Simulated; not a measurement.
# AlPN (quartet): trial inputs and their diagnosis at a displaced geometry (v2)

3 inputs are run for AlPN (quartet) as typed; the log has to tell whether the result can be used and what must change.

Program: an electronic-structure code, Gaussian basis. Level of theory: the settings change from run to run. These are calculated values, not measurements.

43 further runs of the same task are left out: 17 for a known fault of the program, 10 that didn't finish, 16 set aside as unsound or not needed.

**1. The geometry**

The geometry is a PBE0/def2-TZVP stationary point (not a proven minimum) with its atoms shifted at random (size 0.100 Å).

3 atoms, charge 0, spin multiplicity 4.

Atoms are counted from 1 here; the program's logs count them from 0.

Bond lengths: Al1–P2 2.354 Å, Al1–N3 1.780 Å, P2–N3 1.708 Å. Angles: P2–Al1–N3 46.3°, Al1–P2–N3 48.9°, Al1–N3–P2 84.9°.

**2. Attempt 1**

The input, in.yaml:

```yaml
crystal:
  periodic: [false, false, false]
  atoms:
    - {symbol: Al, position_ang: [0.088143, 0.254525, 1.248670]}
    - {symbol: P, position_ang: [-0.076732, 0.246608, -1.099469]}
    - {symbol: N, position_ang: [-0.000111, -1.035637, 0.025963]}
basis:
  gaussian: {orbitals: cc-pVDZ}
magnetization: {spin_polarized: true, initial_magnetization: 4}
correlation: {method: mp2, electrons: valence}
output: {forces: true}
```

Command:

```bash
> dft run in.yaml --threads 1 --pin off --events-out ev --progress --plain --max-ram 2393MiB
```

What it wrote:

```text
Error: a molecule whose nuclei and cores have a total charge of 35 cannot have a net charge of 0 together with 4 unpaired electrons
```

Run time: 0.03 s. Hardware: 1 thread of Arm Neoverse V1, shared host.

What is wrong: The run was refused. The number of unpaired electrons doesn't fit the electron count. Fix: make charge and initial_magnetization agree.

**3. Attempt 2**

The input, in.yaml:

```yaml
crystal:
  periodic: [false, false, false]
  atoms:
    - {symbol: Al, position_ang: [0.088143, 0.254525, 1.248670]}
    - {symbol: P, position_ang: [-0.076732, 0.246608, -1.099469]}
    - {symbol: N, position_ang: [-0.000111, -1.035637, 0.025963]}
basis:
  gaussian: {orbitals: STO-3G}
magnetization: {spin_polarized: false, initial_magnetization: 3}
correlation: {active_space: {ras: {orbitals: [5, 3, 4], electrons: 33, max_holes: 2, max_particles: 2}, fixed_orbitals: true}}
```

Launched as before.

What it wrote:

```text
Functional definition: HF
  name "HF"
  cite "Fock, Z. Phys. 61, 126 (1930) doi:10.1007/BF01340294"
  parent pbe
  exchange = exact_x
  correlation = 0
258 factors; integrals over basis functions are off by at most 4.7e-5 eV
mean field evaluation 1: about -17126.9583 eV, gradient 2.4e1 eV
mean field evaluation 2: about -17127.0050 eV, gradient 2.4e1 eV
mean field evaluation 4: about -17130.2963 eV, gradient 1.6e0 eV
mean field evaluation 8: about -17130.4911 eV, gradient 2.7e-1 eV
mean field evaluation 16: about -17129.5062 eV, gradient 1.1e1 eV
mean field evaluation 32: about -17130.4959 eV, gradient 2.3e-6 eV
mean field evaluation 64: about -17130.0544 eV, gradient 5.5e0 eV
mean field evaluation 96: about -17130.4959 eV, gradient 5.6e-5 eV
mean field -17130.49594582 eV, -629.5341145416 hartree, gradient 2.0e-6 eV, S^2 3.750000; 11 other end points of the search recorded, 0 dependent functions left out
reference -17130.49594582 eV, -629.5341145416 hartree; 19, 16 occupied and 4, 7 virtual orbitals, 258 factors
Error: 33 electrons in 12 orbitals form no window around the highest filled level of the reference
```

It took 0.45 s on 1 thread of Arm Neoverse V1, shared host.

What is wrong: The run stopped with an error. The electron count of the restricted space is wrong. To mend it, count the correlated electrons again.

**4. Attempt 3**

The input, in.yaml:

```yaml
crystal:
  periodic: [false, false, false]
  atoms:
    - {symbol: Al, position_ang: [0.088143, 0.254525, 1.248670]}
    - {symbol: P, position_ang: [-0.076732, 0.246608, -1.099469]}
    - {symbol: N, position_ang: [-0.000111, -1.035637, 0.025963]}
basis:
  gaussian: {orbitals: cc-pVDZ}
magnetization: {spin_polarized: false, initial_magnetization: 3}
correlation: {active_space: {ras: {orbitals: [5, 3, 31], electrons: 10, max_holes: 2, max_particles: 2}, fixed_orbitals: true}}
output: {forces: true}
```

Same command.

What it wrote:

```text
Functional definition: HF
  name "HF"
  cite "Fock, Z. Phys. 61, 126 (1930) doi:10.1007/BF01340294"
  parent pbe
  exchange = exact_x
  correlation = 0
510 factors; integrals over basis functions are off by at most 9.6e-4 eV
mean field evaluation 1: about -17330.5776 eV, gradient 3.1e1 eV
mean field evaluation 2: about -17330.5853 eV, gradient 3.1e1 eV
mean field evaluation 4: about -17333.6548 eV, gradient 4.4e0 eV
mean field evaluation 8: about -17333.8163 eV, gradient 3.0e-1 eV
mean field evaluation 16: about -17330.6717 eV, gradient 1.9e1 eV
mean field evaluation 32: about -17333.8218 eV, gradient 2.5e-3 eV
mean field evaluation 64: about -17332.9500 eV, gradient 6.1e-1 eV
mean field -17333.82181733 eV, -637.0062025004 hartree, gradient 1.8e-6 eV, S^2 3.750000; 11 other end points of the search recorded, 0 dependent functions left out
reference -17333.82181733 eV, -637.0062025004 hartree; 19, 16 occupied and 31, 34 virtual orbitals, 510 factors
Error: 10 electrons in 39 orbitals form no window around the highest filled level of the reference
```

Run time: 2.1 s. Hardware: 1 thread of Arm Neoverse V1, shared host.

**Diagnosis.** The run stopped with an error. The electron count of the restricted space is wrong. Cure: count the correlated electrons again.

**5. How the runs ended**

| attempt | level | ended | cause | time |
| --- | --- | --- | --- | --- |
| 1 | MP2 on UHF/cc-pVDZ | refused | the number of unpaired electrons doesn't fit the electron count | 0.03 s |
| 2 | CISD/STO-3G | stopped by an error | the electron count of the restricted space is wrong | 0.45 s |
| 3 | CISD/cc-pVDZ | stopped by an error | the electron count of the restricted space is wrong | 2.1 s |

1 refused, 2 stopped by an error.
